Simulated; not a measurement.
**SiNH5 (singlet): one geometry, many settings at a displaced geometry (v1)**

What do other methods and options give for SiNH5 (singlet) at this geometry, and how long do they take?

Program: an electronic-structure code, Gaussian basis. Level of theory: the settings change from run to run. These are calculated values, not measurements.

11 further runs of the same task are left out: 3 that didn't finish, 8 set aside as unsound or not needed.

## (1) What is computed

The geometry is a PBE0/def2-TZVP stationary point (not a proven minimum) with its atoms shifted at random (size 0.040 Å).

7 atoms, charge 0, spin multiplicity 1.

Atoms are counted from 1 here; the program's logs count them from 0.

Bond lengths: Si1–N2 1.732 Å, Si1–H3 1.457 Å, Si1–H4 1.436 Å, Si1–H5 1.557 Å, N2–H6 1.031 Å, N2–H7 1.066 Å. Angles: N2–Si1–H3 105.5°, N2–Si1–H4 108.1°, N2–Si1–H5 111.9°, H3–Si1–H4 110.8°, H3–Si1–H5 112.2°, H4–Si1–H5 108.2°, Si1–N2–H6 121.1°, Si1–N2–H7 118.6°, H6–N2–H7 110.3°.

## (2) CCSDT(Q) on UHF/STO-3G

Input file in.yaml:

```yaml
crystal:
  periodic: [false, false, false]
  atoms:
    - {symbol: Si, position_ang: [-0.008332, 0.003716, 0.580675]}
    - {symbol: N, position_ang: [0.056031, -0.012426, -1.149613]}
    - {symbol: H, position_ang: [0.734419, -1.173801, 1.010128]}
    - {symbol: H, position_ang: [0.631640, 1.204754, 1.039931]}
    - {symbol: H, position_ang: [-1.473544, 0.000248, 1.107862]}
    - {symbol: H, position_ang: [-0.242375, -0.841089, -1.685031]}
    - {symbol: H, position_ang: [-0.196620, 0.879021, -1.677521]}
basis:
  gaussian: {orbitals: STO-3G}
magnetization: {spin_polarized: true, initial_magnetization: 0}
correlation: {method: ccsdt_q, electrons: outside_noble_gas}
accuracy: high
scf: {lower_state_search: off}
output: {forces: true}
```

The run is started by

```console
> dft run in.yaml --threads 1 --pin off --events-out ev --progress --plain --max-ram 2176MiB
```

Output, cut to the lines that bear on the results:

```text
Functional definition: HF
  name "HF"
  cite "Fock, Z. Phys. 61, 126 (1930) doi:10.1007/BF01340294"
  parent pbe
[...]
337 factors; integrals over basis functions are off by at most 8.0e-9 eV
[...]
mean field -9312.83474671 eV, -342.2403644755 hartree, gradient 6.5e-9 eV, S^2 0.000000; 0 other end points of the search recorded, 0 dependent functions left out
6 core orbitals not correlated: weight in the atoms' cores, before any rotation towards them, 1.000 or more for the frozen orbitals, at most 0.000 for the correlated occupied ones
reference -9312.83474671 eV, -342.2403644755 hartree; 7, 7 occupied and 6, 6 virtual orbitals, 337 factors
second order -2.37910335 eV of doubles, -0.00000000 eV of singles
cycle   1  -2.96610781 eV  change   -5.9e-1 eV  update   6.3e-2
[...]
cycle  21  -3.31217671 eV  change  -7.1e-10 eV  update  3.2e-10
perturbative correction -0.00132906 eV, -0.0000488421 hartree
[...]
Total energy: -9316.14825248 eV, -342.3621335666 hartree
Atom 0 at    -0.008332     0.003716     0.580675 Å, force    -2.156392    -0.461343     0.523284 eV/Å
Atom 1 at     0.056031    -0.012426    -1.149613 Å, force     0.844002     1.604628    -0.747250 eV/Å
Atom 2 at     0.734419    -1.173801     1.010128 Å, force    -0.292203     0.132947     0.197196 eV/Å
Atom 3 at     0.631640     1.204754     1.039931 Å, force     0.132844     0.270311     0.121973 eV/Å
Atom 4 at    -1.473544     0.000248     1.107862 Å, force     2.016400    -0.124959    -0.445568 eV/Å
Atom 5 at    -0.242375    -0.841089    -1.685031 Å, force    -0.485260    -0.332163    -0.184303 eV/Å
Atom 6 at    -0.196620     0.879021    -1.677521 Å, force    -0.059391    -1.089420     0.534668 eV/Å
Dipole moment:    -0.163544     0.003794    -0.014162 e Å
Checks for a lower state left out: starts, cluster_reference, orbital_swaps, neighbouring_geometries, increment
```

Wall time 10 s (1 thread of Arm Neoverse V1, shared host).

From the report: ⟨S²⟩ of the determinant 0.000 (pure singlet: 0.00); correlation -3.3135 eV; T1 0.006; largest double amplitude 0.05.

## (3) CCSDT(Q) on UHF/STO-3G

in.yaml, as its differences from that of step 2:

```diff
@@ -13,5 +13,4 @@
 magnetization: {spin_polarized: true, initial_magnetization: 0}
-correlation: {method: ccsdt_q, electrons: outside_noble_gas}
+correlation: {method: ccsdt_q, electrons: valence, diis_vectors: 4}
 accuracy: high
-scf: {lower_state_search: off}
 output: {forces: true}
```

Same command.

Output, cut to the lines that bear on the results:

```text
Functional definition: HF
  name "HF"
  cite "Fock, Z. Phys. 61, 126 (1930) doi:10.1007/BF01340294"
  parent pbe
[...]
337 factors; integrals over basis functions are off by at most 8.0e-9 eV
[...]
mean field -9312.83474671 eV, -342.2403644755 hartree, gradient 6.5e-9 eV, S^2 0.000000; 0 other end points of the search recorded, 0 dependent functions left out
6 core orbitals not correlated: weight in the atoms' cores, before any rotation towards them, 1.000 or more for the frozen orbitals, at most 0.000 for the correlated occupied ones
reference -9312.83474671 eV, -342.2403644755 hartree; 7, 7 occupied and 6, 6 virtual orbitals, 337 factors
second order -2.37910335 eV of doubles, -0.00000000 eV of singles
cycle   1  -2.96610781 eV  change   -5.9e-1 eV  update   6.3e-2
[...]
cycle  23  -3.31217671 eV  change  -7.4e-10 eV  update  3.8e-10
perturbative correction -0.00132906 eV, -0.0000488421 hartree
[...]
Total energy: -9316.14825248 eV, -342.3621335666 hartree
Atom 0 at    -0.008332     0.003716     0.580675 Å, force    -2.156392    -0.461343     0.523284 eV/Å
Atom 1 at     0.056031    -0.012426    -1.149613 Å, force     0.844002     1.604628    -0.747250 eV/Å
Atom 2 at     0.734419    -1.173801     1.010128 Å, force    -0.292203     0.132947     0.197196 eV/Å
Atom 3 at     0.631640     1.204754     1.039931 Å, force     0.132844     0.270311     0.121973 eV/Å
Atom 4 at    -1.473544     0.000248     1.107862 Å, force     2.016400    -0.124959    -0.445568 eV/Å
Atom 5 at    -0.242375    -0.841089    -1.685031 Å, force    -0.485260    -0.332163    -0.184303 eV/Å
Atom 6 at    -0.196620     0.879021    -1.677521 Å, force    -0.059391    -1.089420     0.534668 eV/Å
Dipole moment:    -0.163544     0.003794    -0.014162 e Å
```

Wall time 10 s (1 thread of Arm Neoverse V1, shared host).

From the report: ⟨S²⟩ of the determinant 0.000 (pure singlet: 0.00); correlation -3.3135 eV; T1 0.006; largest double amplitude 0.05.

## (4) CCSD on RHF/6-31G

in.yaml, as its differences from that of step 3:

```diff
@@ -11,6 +11,5 @@
 basis:
-  gaussian: {orbitals: STO-3G}
-magnetization: {spin_polarized: true, initial_magnetization: 0}
-correlation: {method: ccsdt_q, electrons: valence, diis_vectors: 4}
-accuracy: high
-output: {forces: true}
+  gaussian: {orbitals: 6-31G, fitting: {mean_field: def2-universal-jkfit}}
+magnetization: {spin_polarized: false}
+correlation: {method: ccsd, electrons: all, diis_vectors: 1}
+scf: {lower_state_search: off}
```

The command is unchanged.

Output, cut to the lines that bear on the results:

```text
Functional definition: HF
  name "HF"
  cite "Fock, Z. Phys. 61, 126 (1930) doi:10.1007/BF01340294"
  parent pbe
[...]
295 factors; integrals over basis functions are off by at most 9.1e-2 eV
[...]
mean field -9420.59949361 eV, -346.2006458784 hartree, gradient 1.7e-6 eV, S^2 0.000000; 0 other end points of the search recorded, 0 dependent functions left out
reference -9420.59949361 eV, -346.2006458784 hartree; 13, 13 occupied and 19, 19 virtual orbitals, 295 factors
second order -4.76114226 eV of doubles, -0.00000000 eV of singles
cycle   1  -5.17412773 eV  change   -4.1e-1 eV  update   6.4e-2
[...]
cycle  11  -5.46577816 eV  change   -6.1e-6 eV  update   9.2e-6
Total energy: -9426.06527177 eV, -346.4015095211 hartree
Checks for a lower state left out: stability, starts, cluster_reference, orbital_swaps, neighbouring_geometries, increment
```

It took 0.27 s on 1 thread of Arm Neoverse V1, shared host.

From the report: correlation -5.4658 eV; T1 0.008; largest double amplitude 0.03.

## (5) MP2 on RHF/cc-pVDZ

in.yaml, as its differences from that of step 4:

```diff
@@ -11,5 +11,5 @@
 basis:
-  gaussian: {orbitals: 6-31G, fitting: {mean_field: def2-universal-jkfit}}
+  gaussian: {orbitals: cc-pVDZ}
 magnetization: {spin_polarized: false}
-correlation: {method: ccsd, electrons: all, diis_vectors: 1}
+correlation: {method: mp2, electrons: outside_noble_gas}
 scf: {lower_state_search: off}
```

The command is unchanged.

Output, cut to the lines that bear on the results:

```text
Functional definition: HF
  name "HF"
  cite "Fock, Z. Phys. 61, 126 (1930) doi:10.1007/BF01340294"
  parent pbe
[...]
535 factors; integrals over basis functions are off by at most 1.1e-3 eV
[...]
mean field -9423.25383064 eV, -346.2981909652 hartree, gradient 2.4e-6 eV, S^2 0.000000; 0 other end points of the search recorded, 0 dependent functions left out
6 core orbitals not correlated: weight in the atoms' cores, before any rotation towards them, 1.000 or more for the frozen orbitals, at most 0.000 for the correlated occupied ones
reference -9423.25383064 eV, -346.2981909652 hartree; 7, 7 occupied and 44, 44 virtual orbitals, 535 factors
second order -7.72667806 eV of doubles, -0.00000000 eV of singles
Total energy: -9430.98050870 eV, -346.5821411465 hartree
Checks for a lower state left out: stability, starts, cluster_reference, orbital_swaps, neighbouring_geometries, increment
```

Run time: 0.3 s. Hardware: 1 thread of Arm Neoverse V1, shared host.

## (6) CCSD on UHF/cc-pVDZ

in.yaml, as its differences from that of step 5:

```diff
@@ -12,4 +12,5 @@
   gaussian: {orbitals: cc-pVDZ}
-magnetization: {spin_polarized: false}
-correlation: {method: mp2, electrons: outside_noble_gas}
-scf: {lower_state_search: off}
+magnetization: {spin_polarized: true, initial_magnetization: 0}
+hamiltonian: {pseudopotentials: {relativity: scalar}}
+correlation: {method: ccsd, electrons: valence}
+output: {forces: true}
```

The command is unchanged.

Output, cut to the lines that bear on the results:

```text
Functional definition: HF
  name "HF"
  cite "Fock, Z. Phys. 61, 126 (1930) doi:10.1007/BF01340294"
  parent pbe
[...]
535 factors; integrals over basis functions are off by at most 1.1e-3 eV
[...]
mean field -9438.74691416 eV, -346.8675512831 hartree, gradient 1.9e-6 eV, S^2 0.000000; 0 other end points of the search recorded, 0 dependent functions left out
6 core orbitals not correlated: weight in the atoms' cores, before any rotation towards them, 1.000 or more for the frozen orbitals, at most 0.000 for the correlated occupied ones
reference -9438.74691416 eV, -346.8675512831 hartree; 7, 7 occupied and 44, 44 virtual orbitals, 535 factors
second order -7.73019744 eV of doubles, -0.00000000 eV of singles
cycle   1  -8.37374165 eV  change   -6.4e-1 eV  update   6.5e-2
[...]
cycle  10  -8.68450930 eV  change    6.4e-8 eV  update   3.1e-6
[...]
Total energy: -9447.43142347 eV, -347.1867011134 hartree
Relativity: scalar
Atom 0 at    -0.008332     0.003716     0.580675 Å, force    -1.780349    -0.403027    -0.203501 eV/Å
Atom 1 at     0.056031    -0.012426    -1.149613 Å, force    -0.176430     1.275321    -1.894716 eV/Å
Atom 2 at     0.734419    -1.173801     1.010128 Å, force     0.150049    -0.523719     0.424178 eV/Å
Atom 3 at     0.631640     1.204754     1.039931 Å, force     0.456316     0.890103     0.381135 eV/Å
Atom 4 at    -1.473544     0.000248     1.107862 Å, force     0.948733    -0.098323     0.004125 eV/Å
Atom 5 at    -0.242375    -0.841089    -1.685031 Å, force     0.073129     0.541632     0.360723 eV/Å
Atom 6 at    -0.196620     0.879021    -1.677521 Å, force     0.328553    -1.681987     0.928056 eV/Å
Dipole moment:    -0.111093     0.012973    -0.205880 e Å
```

Wall time 5.5 s (1 thread of Arm Neoverse V1, shared host).

From the report: ⟨S²⟩ of the determinant 0.000 (pure singlet: 0.00); correlation -8.6845 eV; T1 0.010; largest double amplitude 0.03.

## (7) HF/6-31G

in.yaml, as its differences from that of step 6:

```diff
@@ -11,6 +11,5 @@
 basis:
-  gaussian: {orbitals: cc-pVDZ}
+  gaussian: {orbitals: 6-31G}
 magnetization: {spin_polarized: true, initial_magnetization: 0}
-hamiltonian: {pseudopotentials: {relativity: scalar}}
-correlation: {method: ccsd, electrons: valence}
-output: {forces: true}
+hamiltonian: {xc: hf}
+output: {orbitals: {seedname: orbitals}}
```

Same command.

Output:

```text
Functional definition: HF
  name "HF"
  cite "Fock, Z. Phys. 61, 126 (1930) doi:10.1007/BF01340294"
  parent pbe
  exchange = exact_x
  correlation = 0
432 factors; integrals over basis functions are off by at most 2.3e-4 eV
mean field evaluation 1: about -9418.9434 eV, gradient 1.9e1 eV
mean field evaluation 2: about -9418.9456 eV, gradient 1.9e1 eV
mean field evaluation 4: about -9420.5894 eV, gradient 1.2e0 eV
mean field evaluation 8: about -9420.5998 eV, gradient 4.0e-4 eV
mean field -9420.59984714 eV, -346.2006588705 hartree, gradient 1.2e-5 eV, S^2 0.000000; 0 other end points of the search recorded, 0 dependent functions left out
reference -9420.59984714 eV, -346.2006588705 hartree; 13, 13 occupied and 19, 19 virtual orbitals, 432 factors
Total energy: -9420.59984714 eV, -346.2006588705 hartree
```

Run time: 0.21 s. Hardware: 1 thread of Arm Neoverse V1, shared host.

From the report: ⟨S²⟩ of the determinant 0.000 (pure singlet: 0.00).

## (8) CCSD on RHF/cc-pVDZ

in.yaml, as its differences from that of step 7:

```diff
@@ -11,5 +11,4 @@
 basis:
-  gaussian: {orbitals: 6-31G}
-magnetization: {spin_polarized: true, initial_magnetization: 0}
-hamiltonian: {xc: hf}
-output: {orbitals: {seedname: orbitals}}
+  gaussian: {orbitals: cc-pVDZ}
+magnetization: {spin_polarized: false}
+correlation: {method: ccsd, electrons: all}
```

The command is unchanged.

Output, cut to the lines that bear on the results:

```text
Functional definition: HF
  name "HF"
  cite "Fock, Z. Phys. 61, 126 (1930) doi:10.1007/BF01340294"
  parent pbe
[...]
535 factors; integrals over basis functions are off by at most 1.1e-3 eV
[...]
mean field -9423.25383064 eV, -346.2981909652 hartree, gradient 2.4e-6 eV, S^2 0.000000; 0 other end points of the search recorded, 0 dependent functions left out
reference -9423.25383064 eV, -346.2981909652 hartree; 13, 13 occupied and 44, 44 virtual orbitals, 535 factors
second order -8.00982361 eV of doubles, -0.00000000 eV of singles
cycle   1  -8.63760317 eV  change   -6.3e-1 eV  update   6.4e-2
[...]
cycle   8  -8.94816201 eV  change   -5.9e-6 eV  update   2.8e-5
Total energy: -9432.20199265 eV, -346.6270298538 hartree
```

Run time: 1.2 s. Hardware: 1 thread of Arm Neoverse V1, shared host.

From the report: correlation -8.9482 eV; T1 0.007; largest double amplitude 0.03.

## (9) BCCD(T) on RHF/cc-pVDZ

in.yaml, as its differences from that of step 8:

```diff
@@ -13,2 +13,4 @@
 magnetization: {spin_polarized: false}
-correlation: {method: ccsd, electrons: all}
+correlation: {method: bccd_t, electrons: outside_noble_gas}
+scf: {lower_state_search: off}
+output: {forces: true}
```

The command is unchanged.

Output, cut to the lines that bear on the results:

```text
Functional definition: HF
  name "HF"
  cite "Fock, Z. Phys. 61, 126 (1930) doi:10.1007/BF01340294"
  parent pbe
[...]
535 factors; integrals over basis functions are off by at most 1.1e-3 eV
[...]
mean field -9423.25383064 eV, -346.2981909652 hartree, gradient 2.4e-6 eV, S^2 0.000000; 0 other end points of the search recorded, 0 dependent functions left out
6 core orbitals not correlated: weight in the atoms' cores, before any rotation towards them, 1.000 or more for the frozen orbitals, at most 0.000 for the correlated occupied ones
reference -9423.25383064 eV, -346.2981909652 hartree; 7, 7 occupied and 44, 44 virtual orbitals, 535 factors
second order -7.72667806 eV of doubles, -0.00000000 eV of singles
cycle   1  -8.37931343 eV  change   -6.5e-1 eV  update   6.4e-2
[...]
cycle  10  -8.67266530 eV  change    1.4e-6 eV  update   3.1e-6
perturbative correction -0.19933092 eV, -0.0073252762 hartree
[...]
Total energy: -9432.12582686 eV, -346.6242308125 hartree
Atom 0 at    -0.008332     0.003716     0.580675 Å, force    -1.799163    -0.403729    -0.171293 eV/Å
Atom 1 at     0.056031    -0.012426    -1.149613 Å, force    -0.108796     1.269644    -1.900998 eV/Å
Atom 2 at     0.734419    -1.173801     1.010128 Å, force     0.169932    -0.552817     0.434094 eV/Å
Atom 3 at     0.631640     1.204754     1.039931 Å, force     0.473372     0.920635     0.392726 eV/Å
Atom 4 at    -1.473544     0.000248     1.107862 Å, force     0.912827    -0.097348     0.029051 eV/Å
Atom 5 at    -0.242375    -0.841089    -1.685031 Å, force     0.046569     0.481106     0.323267 eV/Å
Atom 6 at    -0.196620     0.879021    -1.677521 Å, force     0.305259    -1.617491     0.893153 eV/Å
Dipole moment:    -0.109305     0.012719    -0.211822 e Å
Checks for a lower state left out: starts, cluster_reference, orbital_swaps, neighbouring_geometries, increment
```

Wall time 3.1 s (1 thread of Arm Neoverse V1, shared host).

From the report: correlation -8.8720 eV; largest double amplitude 0.03.

## (10) CCSD on UHF/def2-mTZVP

in.yaml, as its differences from that of step 9:

```diff
@@ -11,6 +11,5 @@
 basis:
-  gaussian: {orbitals: cc-pVDZ}
-magnetization: {spin_polarized: false}
-correlation: {method: bccd_t, electrons: outside_noble_gas}
+  gaussian: {orbitals: def2-mTZVP}
+magnetization: {spin_polarized: true, initial_magnetization: 0}
+correlation: {method: ccsd, electrons: valence}
 scf: {lower_state_search: off}
-output: {forces: true}
```

The command is unchanged.

Output, cut to the lines that bear on the results:

```text
Functional definition: HF
  name "HF"
  cite "Fock, Z. Phys. 61, 126 (1930) doi:10.1007/BF01340294"
  parent pbe
[...]
519 factors; integrals over basis functions are off by at most 1.3e-3 eV
[...]
mean field -9423.72794249 eV, -346.3156142543 hartree, gradient 6.9e-7 eV, S^2 0.000000; 0 other end points of the search recorded, 0 dependent functions left out
6 core orbitals not correlated: weight in the atoms' cores, before any rotation towards them, 1.000 or more for the frozen orbitals, at most 0.000 for the correlated occupied ones
reference -9423.72794249 eV, -346.3156142543 hartree; 7, 7 occupied and 43, 43 virtual orbitals, 519 factors
second order -7.06385858 eV of doubles, -0.00000000 eV of singles
cycle   1  -7.51662639 eV  change   -4.5e-1 eV  update   6.5e-2
[...]
cycle   9  -7.83316467 eV  change    3.3e-6 eV  update   8.4e-6
Total energy: -9431.56110716 eV, -346.6034777463 hartree
Checks for a lower state left out: stability, starts, cluster_reference, orbital_swaps, neighbouring_geometries, increment
```

It took 1.3 s on 1 thread of Arm Neoverse V1, shared host.

From the report: ⟨S²⟩ of the determinant 0.000 (pure singlet: 0.00); correlation -7.8332 eV; T1 0.011; largest double amplitude 0.03.

## (11) All runs side by side

Where basis and cores are those of an earlier RCCSDT(Q)/cc-pVDZ run (-9432.1591 eV), and the state is the same kind, the miss against it is given.

```
                               level         correlated  functions  energy (eV)  from RCCSDT(Q) (meV)    time
              CCSDT(Q) on UHF/STO-3G  outside noble gas         19   -9316.1483                          10 s
              CCSDT(Q) on UHF/STO-3G            valence         19   -9316.1483                          10 s
                   CCSD on RHF/6-31G                all         32   -9426.0653                        0.27 s
                  MP2 on RHF/cc-pVDZ  outside noble gas         57   -9430.9805                1178.6   0.3 s
CCSD on UHF/cc-pVDZ (relativity set)            valence         57   -9447.4314                         5.5 s
                            HF/6-31G                            32   -9420.5998                        0.21 s
                 CCSD on RHF/cc-pVDZ                all         57   -9432.2020                         1.2 s
              BCCD(T) on RHF/cc-pVDZ  outside noble gas         57   -9432.1258                  33.2   3.1 s
              CCSD on UHF/def2-mTZVP            valence         56   -9431.5611                         1.3 s
```

## (12) Results

```
quantity                         value
    runs                             9
quickest              HF/6-31G, 0.21 s
 slowest  CCSDT(Q) on UHF/STO-3G, 10 s
```

In words: Total energies in different bases, with other cores or another treatment of relativity can't be set against each other. CCSDT(Q) on UHF/STO-3G took 48 times as long as HF/6-31G; the jobs differ in more than the method. Among the correlated runs with a miss given, it spans +33 to +1179 meV.
